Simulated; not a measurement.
# CHP (singlet): correlated methods under varied settings at scale of all distances = 0.886

What do other methods and options give for CHP (singlet) at this geometry, and how long do they take?

Program: an electronic-structure code, Gaussian basis. Level of theory: the settings change from run to run. These are calculated values, not measurements.

9 further runs of the same task are left out: 8 that didn't finish, 1 set aside as unsound or not needed.

## Step 1: The geometry

The geometry derives from a PBE0/def2-TZVP stationary point (not a proven minimum). All distances are scaled together.

3 atoms, charge 0, spin multiplicity 1.

Atoms are counted from 1 here; the program's logs count them from 0.

Bond lengths: C1–P2 1.356 Å, C1–H3 0.951 Å. Angles: P2–C1–H3 180.0°.

## Step 2: BCCD(T) on UHF/STO-3G

Contents of in.yaml:

```yaml
crystal:
  periodic: [false, false, false]
  atoms:
    - {symbol: C, position_ang: [0.000000, 0.000000, 0.135026]}
    - {symbol: P, position_ang: [0.000000, 0.000000, -1.221085]}
    - {symbol: H, position_ang: [0.000000, 0.000000, 1.086059]}
basis:
  gaussian: {orbitals: STO-3G}
magnetization: {spin_polarized: true, initial_magnetization: 0}
correlation: {method: bccd_t, electrons: all}
```

Command:

```console
$ dft run in.yaml --threads 1 --pin off --events-out ev --progress --plain --max-ram 2393MiB
```

Log:

```text
Functional definition: HF
  name "HF"
  cite "Fock, Z. Phys. 61, 126 (1930) doi:10.1007/BF01340294"
  parent pbe
  exchange = exact_x
  correlation = 0
172 factors; integrals over basis functions are off by at most 2.3e-5 eV
mean field evaluation 1: about -10197.4901 eV, gradient 4.8e0 eV
mean field evaluation 2: about -10197.4992 eV, gradient 4.7e0 eV
mean field evaluation 4: about -10197.6621 eV, gradient 7.1e-1 eV
mean field evaluation 8: about -10197.6649 eV, gradient 2.4e-6 eV
mean field evaluation 16: about -10197.6157 eV, gradient 5.6e-1 eV
mean field -10197.66493147 eV, -374.7572740061 hartree, gradient 2.6e-6 eV, S^2 0.000000; 2 other end points of the search recorded, 0 dependent functions left out
reference -10197.66493147 eV, -374.7572740061 hartree; 11, 11 occupied and 4, 4 virtual orbitals, 172 factors
second order -3.41458174 eV of doubles, -0.00000000 eV of singles
cycle   1  -3.41897455 eV  change   -4.4e-3 eV  update   4.8e-2
cycle   2  -3.54317438 eV  change   -1.2e-1 eV  update   2.3e-2
cycle   3  -3.59830642 eV  change   -5.5e-2 eV  update   1.2e-2
cycle   4  -3.60871136 eV  change   -1.0e-2 eV  update   4.2e-3
cycle   5  -3.60963672 eV  change   -9.3e-4 eV  update   1.0e-3
cycle   6  -3.60930670 eV  change    3.3e-4 eV  update   1.7e-4
cycle   7  -3.60936156 eV  change   -5.5e-5 eV  update   3.6e-5
cycle   8  -3.60937745 eV  change   -1.6e-5 eV  update   6.7e-6
perturbative correction -0.03595473 eV, -0.0013213121 hartree
Total energy: -10201.31026366 eV, -374.8912374929 hartree
```

Wall time 0.42 s (1 thread of Arm Neoverse V1, shared host).

From the report: ⟨S²⟩ of the determinant 0.000 (pure singlet: 0.00); correlation -3.6453 eV; largest double amplitude 0.14.

## Step 3: BCCD on RHF/6-31G

Contents of in.yaml:

```yaml
crystal:
  periodic: [false, false, false]
  atoms:
    - {symbol: C, position_ang: [0.000000, 0.000000, 0.135026]}
    - {symbol: P, position_ang: [0.000000, 0.000000, -1.221085]}
    - {symbol: H, position_ang: [0.000000, 0.000000, 1.086059]}
basis:
  gaussian: {orbitals: 6-31G}
magnetization: {spin_polarized: false}
correlation: {method: bccd, electrons: all, diis_vectors: 12}
scf: {lower_state_search: off}
output: {forces: true}
```

Launched as before.

Log (excerpt; [...] marks lines left out):

```text
Functional definition: HF
  name "HF"
  cite "Fock, Z. Phys. 61, 126 (1930) doi:10.1007/BF01340294"
  parent pbe
[...]
299 factors; integrals over basis functions are off by at most 2.3e-4 eV
[...]
mean field -10312.64769574 eV, -378.9828126547 hartree, gradient 1.7e-6 eV, S^2 0.000000; 0 other end points of the search recorded, 0 dependent functions left out
reference -10312.64769574 eV, -378.9828126547 hartree; 11, 11 occupied and 13, 13 virtual orbitals, 299 factors
second order -4.15423484 eV of doubles, -0.00000000 eV of singles
cycle   1  -4.16091329 eV  change   -6.7e-3 eV  update   6.0e-2
[...]
cycle   9  -4.35935801 eV  change    4.8e-6 eV  update   2.4e-6
[...]
Total energy: -10317.00705374 eV, -379.1430161065 hartree
Atom 0 at     0.000000     0.000000     0.135026 Å, force     0.000000     0.000000    15.249633 eV/Å
Atom 1 at     0.000000     0.000000    -1.221085 Å, force     0.000000    -0.000000   -22.126351 eV/Å
Atom 2 at     0.000000     0.000000     1.086059 Å, force    -0.000000     0.000000     6.876718 eV/Å
Dipole moment:    -0.000000    -0.000000     0.170588 e Å
Checks for a lower state left out: starts, cluster_reference, orbital_swaps, neighbouring_geometries, increment
```

Run time: 0.54 s. Hardware: 1 thread of Arm Neoverse V1, shared host.

From the report: correlation -4.3594 eV; largest double amplitude 0.11.

## Step 4: CCSD(T) on UHF/6-31G

in.yaml, as its differences from that of step 3:

```diff
@@ -8,5 +8,4 @@
   gaussian: {orbitals: 6-31G}
-magnetization: {spin_polarized: false}
-correlation: {method: bccd, electrons: all, diis_vectors: 12}
-scf: {lower_state_search: off}
+magnetization: {spin_polarized: true, initial_magnetization: 0}
+correlation: {method: ccsd_t, electrons: outside_noble_gas, diis_vectors: 2}
 output: {forces: true}
```

The command is unchanged.

Log (excerpt; [...] marks lines left out):

```text
Functional definition: HF
  name "HF"
  cite "Fock, Z. Phys. 61, 126 (1930) doi:10.1007/BF01340294"
  parent pbe
[...]
299 factors; integrals over basis functions are off by at most 2.3e-4 eV
[...]
mean field -10312.64769574 eV, -378.9828126547 hartree, gradient 1.2e-6 eV, S^2 0.000000; 2 other end points of the search recorded, 0 dependent functions left out
6 core orbitals not correlated: weight in the atoms' cores, before any rotation towards them, 1.000 or more for the frozen orbitals, at most 0.000 for the correlated occupied ones
reference -10312.64769574 eV, -378.9828126547 hartree; 5, 5 occupied and 13, 13 virtual orbitals, 299 factors
second order -4.01940065 eV of doubles, -0.00000000 eV of singles
cycle   1  -4.03716472 eV  change   -1.8e-2 eV  update   6.0e-2
[...]
cycle  13  -4.24851877 eV  change    3.1e-7 eV  update   3.1e-7
perturbative correction -0.12014070 eV, -0.0044150893 hartree
[...]
Total energy: -10317.01635521 eV, -379.1433579292 hartree
Atom 0 at     0.000000     0.000000     0.135026 Å, force     0.000000    -0.000000    15.430451 eV/Å
Atom 1 at     0.000000     0.000000    -1.221085 Å, force    -0.000000     0.000000   -22.359807 eV/Å
Atom 2 at     0.000000     0.000000     1.086059 Å, force    -0.000000    -0.000000     6.929356 eV/Å
Dipole moment:     0.000000    -0.000000     0.171567 e Å
```

Wall time 0.6 s (1 thread of Arm Neoverse V1, shared host).

From the report: ⟨S²⟩ of the determinant 0.000 (pure singlet: 0.00); correlation -4.3687 eV; T1 0.011; largest double amplitude 0.11.

## Step 5: MRCISD+Q(relaxed)(6,7)/6-31G

Contents of in.yaml:

```yaml
crystal:
  periodic: [false, false, false]
  atoms:
    - {symbol: C, position_ang: [0.000000, 0.000000, 0.135026]}
    - {symbol: P, position_ang: [0.000000, 0.000000, -1.221085]}
    - {symbol: H, position_ang: [0.000000, 0.000000, 1.086059]}
basis:
  gaussian: {orbitals: 6-31G}
correlation: {method: fic_mrcisd_q_relaxed, electrons: outside_noble_gas, active_space: {window: {electrons: 6, orbitals: 7}}}
```

Same command.

Log (excerpt; [...] marks lines left out):

```text
Functional definition: HF
  name "HF"
  cite "Fock, Z. Phys. 61, 126 (1930) doi:10.1007/BF01340294"
  parent pbe
[...]
299 factors; integrals over basis functions are off by at most 2.3e-4 eV
[...]
mean field -10312.64769574 eV, -378.9828126547 hartree, gradient 1.7e-6 eV, S^2 0.000000; 0 other end points of the search recorded, 0 dependent functions left out
reference -10312.64769574 eV, -378.9828126547 hartree; 11, 11 occupied and 13, 13 virtual orbitals, 299 factors
state -10315.19714536 eV, -379.0765032003 hartree
contracted CI cycle   1: correlation 0.00000000 eV, 0.0000000000 hartree, residual 1.01e1 eV
contracted CI cycle   2: correlation -1.66532676 eV, -0.0611996297 hartree, residual 2.45e0 eV
contracted CI cycle   3: correlation -1.76978644 eV, -0.0650384519 hartree, residual 9.10e-1 eV
contracted CI cycle   4: correlation -1.78269480 eV, -0.0655128257 hartree, residual 3.91e-1 eV
contracted CI cycle   5: correlation -1.78498707 eV, -0.0655970648 hartree, residual 1.75e-1 eV
contracted CI cycle   6: correlation -1.78543488 eV, -0.0656135215 hartree, residual 8.19e-2 eV
contracted CI cycle   7: correlation -1.78552818 eV, -0.0656169503 hartree, residual 3.88e-2 eV
contracted CI cycle   8: correlation -1.78555102 eV, -0.0656177895 hartree, residual 1.59e-2 eV
contracted CI cycle   9: correlation -1.78555512 eV, -0.0656179403 hartree, residual 5.72e-3 eV
contracted CI cycle  10: correlation -1.78555568 eV, -0.0656179609 hartree, residual 2.15e-3 eV
contracted CI cycle  11: correlation -1.78555576 eV, -0.0656179637 hartree, residual 8.91e-4 eV
state -10315.19714536 eV, -379.0765032003 hartree; corrected -10317.04798369 eV, -379.1445202543 hartree
Total energy: -10317.04798369 eV, -379.1445202543 hartree
```

Wall time 2.1 s (1 thread of Arm Neoverse V1, shared host).

From the report: 321 determinants; active occupations 1.98, 1.94, 1.94, 0.06, 0.06, 0.02, 0.00.

## Step 6: CCSDT(Q) on UHF/6-31G

in.yaml, as its differences from that of step 5:

```diff
@@ -8,2 +8,4 @@
   gaussian: {orbitals: 6-31G}
-correlation: {method: fic_mrcisd_q_relaxed, electrons: outside_noble_gas, active_space: {window: {electrons: 6, orbitals: 7}}}
+magnetization: {spin_polarized: true, initial_magnetization: 0}
+hamiltonian: {pseudopotentials: {relativity: none}}
+correlation: {method: ccsdt_q, electrons: all}
```

Same command.

Log (excerpt; [...] marks lines left out):

```text
Functional definition: HF
  name "HF"
  cite "Fock, Z. Phys. 61, 126 (1930) doi:10.1007/BF01340294"
  parent pbe
[...]
497 factors; integrals over basis functions are off by at most 4.0e-8 eV
[...]
mean field -10312.64779574 eV, -378.9828163297 hartree, gradient 1.3e-6 eV, S^2 0.000000; 2 other end points of the search recorded, 0 dependent functions left out
reference -10312.64779574 eV, -378.9828163297 hartree; 11, 11 occupied and 13, 13 virtual orbitals, 497 factors
second order -4.15427163 eV of doubles, -0.00000000 eV of singles
cycle   1  -4.15799996 eV  change   -3.7e-3 eV  update   7.0e-2
[...]
cycle  11  -4.50047422 eV  change   -1.4e-6 eV  update   9.3e-7
perturbative correction -0.02482305 eV, -0.0009122304 hartree
Total energy: -10317.17309301 eV, -379.1491179371 hartree
```

Wall time 13 s (1 thread of Arm Neoverse V1, shared host); peak memory 0.43 GiB.

From the report: ⟨S²⟩ of the determinant 0.000 (pure singlet: 0.00); correlation -4.5253 eV; T1 0.006; largest double amplitude 0.11.

## Step 7: CCSD(T)/def2-mTZVP

Contents of in.yaml:

```yaml
crystal:
  periodic: [false, false, false]
  atoms:
    - {symbol: C, position_ang: [0.000000, 0.000000, 0.135026]}
    - {symbol: P, position_ang: [0.000000, 0.000000, -1.221085]}
    - {symbol: H, position_ang: [0.000000, 0.000000, 1.086059]}
basis:
  gaussian: {orbitals: def2-mTZVP}
magnetization: {spin_polarized: true, initial_magnetization: 0}
hamiltonian: {xc: {name: B3LYP}}
correlation: {method: ccsd_t, electrons: outside_noble_gas}
scf: {lower_state_search: light}
output: {forces: true}
```

Launched as before.

Log (excerpt; [...] marks lines left out):

```text
Functional definition: B3LYP
  name "B3LYP"
  cite "Stephens, Devlin, Chabalowski & Frisch, J. Phys. Chem. 98, 11623 (1994) doi:10.1021/j100096a001"
  cite "Becke, Phys. Rev. A 38, 3098 (1988) doi:10.1103/PhysRevA.38.3098"
  cite "Lee, Yang & Parr, Phys. Rev. B 37, 785 (1988) doi:10.1103/PhysRevB.37.785"
  cite "Vosko, Wilk & Nusair, Can. J. Phys. 58, 1200 (1980) doi:10.1139/p80-159"
[...]
385 factors; integrals over basis functions are off by at most 1.3e-3 eV
[...]
mean field -10339.37053059 eV, -379.9648587220 hartree, gradient 1.7e-6 eV, S^2 0.000000; 0 other end points of the search recorded, 0 dependent functions left out
6 core orbitals not correlated: weight in the atoms' cores, before any rotation towards them, 1.000 or more for the frozen orbitals, at most 0.000 for the correlated occupied ones
reference -10315.00584473 eV, -379.0694730317 hartree; 5, 5 occupied and 33, 33 virtual orbitals, 385 factors
second order -6.52166301 eV of doubles, -0.19246419 eV of singles
cycle   1  -6.61618058 eV  change    8.9e-2 eV  update   7.4e-2
[...]
cycle  10  -6.90024258 eV  change   -5.0e-7 eV  update   5.7e-7
perturbative correction -0.33178388 eV, -0.0121928327 hartree
[...]
Total energy: -10322.23787119 eV, -379.3352451021 hartree
Atom 0 at     0.000000     0.000000     0.135026 Å, force     0.000000    -0.000000    12.610555 eV/Å
Atom 1 at     0.000000     0.000000    -1.221085 Å, force    -0.000000     0.000000   -19.116896 eV/Å
Atom 2 at     0.000000     0.000000     1.086059 Å, force    -0.000000    -0.000000     6.506341 eV/Å
Dipole moment:     0.000000    -0.000000     0.082103 e Å
```

Wall time 3.8 s (1 thread of Arm Neoverse V1, shared host).

From the report: ⟨S²⟩ of the determinant 0.000 (pure singlet: 0.00); correlation -7.2320 eV; T1 0.007; largest double amplitude 0.08. The orbitals are Kohn-Sham ones, so correlation energy and T1 don't compare with those on Hartree-Fock orbitals.

## Step 8: HF/def2-SVPD

Contents of in.yaml:

```yaml
crystal:
  periodic: [false, false, false]
  atoms:
    - {symbol: C, position_ang: [0.000000, 0.000000, 0.135026]}
    - {symbol: P, position_ang: [0.000000, 0.000000, -1.221085]}
    - {symbol: H, position_ang: [0.000000, 0.000000, 1.086059]}
basis:
  gaussian: {orbitals: def2-SVPD}
magnetization: {spin_polarized: false}
hamiltonian: {xc: hf}
output: {orbitals: {seedname: orbitals}}
```

Same command.

Log:

```text
Functional definition: HF
  name "HF"
  cite "Fock, Z. Phys. 61, 126 (1930) doi:10.1007/BF01340294"
  parent pbe
  exchange = exact_x
  correlation = 0
549 factors; their error is unknown
mean field evaluation 1: about -10309.2027 eV, gradient 2.4e1 eV
mean field evaluation 2: about -10310.0868 eV, gradient 1.6e1 eV
mean field evaluation 4: about -10310.7488 eV, gradient 3.2e-1 eV
mean field evaluation 8: about -10311.1523 eV, gradient 2.8e-5 eV
mean field -10311.15227064 eV, -378.9278567961 hartree, gradient 8.6e-6 eV, S^2 0.000000; 0 other end points of the search recorded, 0 dependent functions left out
reference -10311.15227064 eV, -378.9278567961 hartree; 11, 11 occupied and 41, 41 virtual orbitals, 549 factors
Total energy: -10311.15227064 eV, -378.9278567961 hartree
```

Wall time 0.18 s (1 thread of Arm Neoverse V1, shared host).

## Step 9: CCSDT(Q)/6-31G

Contents of in.yaml:

```yaml
crystal:
  periodic: [false, false, false]
  atoms:
    - {symbol: C, position_ang: [0.000000, 0.000000, 0.135026]}
    - {symbol: P, position_ang: [0.000000, 0.000000, -1.221085]}
    - {symbol: H, position_ang: [0.000000, 0.000000, 1.086059]}
basis:
  gaussian: {orbitals: 6-31G}
magnetization: {spin_polarized: true, initial_magnetization: 0}
hamiltonian: {xc: {name: B3LYP}}
correlation: {method: ccsdt_q, electrons: outside_noble_gas}
scf: {lower_state_search: off}
```

Launched as before.

Log (excerpt; [...] marks lines left out):

```text
Functional definition: B3LYP
  name "B3LYP"
  cite "Stephens, Devlin, Chabalowski & Frisch, J. Phys. Chem. 98, 11623 (1994) doi:10.1021/j100096a001"
  cite "Becke, Phys. Rev. A 38, 3098 (1988) doi:10.1103/PhysRevA.38.3098"
  cite "Lee, Yang & Parr, Phys. Rev. B 37, 785 (1988) doi:10.1103/PhysRevB.37.785"
  cite "Vosko, Wilk & Nusair, Can. J. Phys. 58, 1200 (1980) doi:10.1139/p80-159"
[...]
497 factors; integrals over basis functions are off by at most 4.0e-8 eV
[...]
mean field -10337.01126224 eV, -379.8781572095 hartree, gradient 1.7e-7 eV, S^2 0.000000; 0 other end points of the search recorded, 0 dependent functions left out
6 core orbitals not correlated: weight in the atoms' cores, before any rotation towards them, 1.000 or more for the frozen orbitals, at most 0.000 for the correlated occupied ones
reference -10312.47136843 eV, -378.9763327458 hartree; 5, 5 occupied and 13, 13 virtual orbitals, 497 factors
second order -4.16705150 eV of doubles, -0.11311062 eV of singles
cycle   1  -4.13857290 eV  change    1.3e-1 eV  update   7.2e-2
[...]
cycle  12  -4.49292851 eV  change    8.1e-8 eV  update   2.7e-7
perturbative correction -0.02671397 eV, -0.0009817204 hartree
Total energy: -10316.99101091 eV, -379.1424265433 hartree
Checks for a lower state left out: stability, starts, cluster_reference, orbital_swaps, neighbouring_geometries, increment
```

It took 3.9 s on 1 thread of Arm Neoverse V1, shared host.

From the report: ⟨S²⟩ of the determinant 0.000 (pure singlet: 0.00); correlation -4.5196 eV; T1 0.009; largest double amplitude 0.11. The orbitals are Kohn-Sham ones, so correlation energy and T1 don't compare with those on Hartree-Fock orbitals.

## Step 10: MRCISD+Q(8,5)/STO-3G

Contents of in.yaml:

```yaml
crystal:
  periodic: [false, false, false]
  atoms:
    - {symbol: C, position_ang: [0.000000, 0.000000, 0.135026]}
    - {symbol: P, position_ang: [0.000000, 0.000000, -1.221085]}
    - {symbol: H, position_ang: [0.000000, 0.000000, 1.086059]}
basis:
  gaussian: {orbitals: STO-3G}
correlation: {method: fic_mrcisd_q, electrons: all, active_space: {window: {electrons: 8, orbitals: 5}, states: [{multiplicity: 1, weights: [1, 1]}]}}
```

Same command.

Log (excerpt; [...] marks lines left out):

```text
Functional definition: HF
  name "HF"
  cite "Fock, Z. Phys. 61, 126 (1930) doi:10.1007/BF01340294"
  parent pbe
[...]
243 factors; integrals over basis functions are off by at most 2.7e-8 eV
[...]
mean field -10197.66504900 eV, -374.7572783253 hartree, gradient 1.8e-6 eV, S^2 0.000000; 0 other end points of the search recorded, 0 dependent functions left out
reference -10197.66504900 eV, -374.7572783253 hartree; 11, 11 occupied and 4, 4 virtual orbitals, 243 factors
state -10198.49789148 eV, -374.7878847219 hartree
state -10190.35454246 eV, -374.4886221651 hartree
contracted CI cycle   1: correlation 0.00000000 eV, 0.0000000000 hartree, residual 1.20e1 eV
contracted CI cycle   2: correlation -2.43082750 eV, -0.0893312629 hartree, residual 2.85e0 eV
contracted CI cycle   3: correlation -2.63659843 eV, -0.0968932051 hartree, residual 9.41e-1 eV
[...]
contracted CI cycle   3: correlation -1.61844533 eV, -0.0594767687 hartree, residual 6.10e-1 eV
contracted CI cycle   4: correlation -1.63223544 eV, -0.0599835461 hartree, residual 6.43e-1 eV
contracted CI cycle   5: correlation -1.64436300 eV, -0.0604292256 hartree, residual 5.04e-1 eV
contracted CI cycle   6: correlation -1.64907839 eV, -0.0606025131 hartree, residual 2.33e-1 eV
contracted CI cycle   7: correlation -1.64996993 eV, -0.0606352767 hartree, residual 8.19e-2 eV
contracted CI cycle   8: correlation -1.65005207 eV, -0.0606382952 hartree, residual 2.76e-2 eV
contracted CI cycle   9: correlation -1.65005871 eV, -0.0606385392 hartree, residual 8.44e-3 eV
contracted CI cycle  10: correlation -1.65005938 eV, -0.0606385637 hartree, residual 2.69e-3 eV
contracted CI cycle  11: correlation -1.65005946 eV, -0.0606385668 hartree, residual 1.46e-3 eV
state -10190.35454246 eV, -374.4886221651 hartree; corrected -10192.13303909 eV, -374.5539807106 hartree
Total energy: -10196.72903252 eV, -374.7228803539 hartree
```

It took 0.84 s on 1 thread of Arm Neoverse V1, shared host.

From the report: 9 determinants; active occupations (of the averaged states) 2.00, 2.00, 1.96, 1.50, 0.54.

## Step 11: The runs in one table

Where basis and cores are those of an earlier FCI/6-31G run (-10317.0476 eV), and the state is the same kind, the miss against it is given.

```tsv
level	correlated	functions	energy (eV)	from FCI (meV)	time
BCCD(T) on UHF/STO-3G	all	15	-10201.3103		0.42 s
BCCD on RHF/6-31G	all	24	-10317.0071		0.54 s
CCSD(T) on UHF/6-31G	outside noble gas	24	-10317.0164	31.2	0.6 s
MRCISD+Q(relaxed)(6,7)/6-31G	outside noble gas	24	-10317.0480	-0.4	2.1 s
CCSDT(Q) on UHF/6-31G	all	24	-10317.1731		13 s
CCSD(T)/def2-mTZVP (on B3LYP orbitals)	outside noble gas	44	-10322.2379		3.8 s
HF/def2-SVPD		52	-10311.1523		0.18 s
CCSDT(Q)/6-31G (on B3LYP orbitals)	outside noble gas	24	-10316.9910	56.6	3.9 s
MRCISD+Q(8,5)/STO-3G (mean of several states)	all	15	-10196.7290		0.84 s
```

## Step 12: Results

| quantity | value |
| --- | --- |
| runs | 9 |
| quickest | HF/def2-SVPD, 0.18 s |
| slowest | CCSDT(Q) on UHF/6-31G, 13 s |

**Reading.** Total energies in different bases, with other cores or another treatment of relativity can't be set against each other. CCSDT(Q) on UHF/6-31G took 70 times as long as HF/def2-SVPD; the jobs differ in more than the method. Among the correlated runs with a miss given, it spans -0 to +57 meV. Cores frozen from Kohn-Sham orbitals shift the total energy.
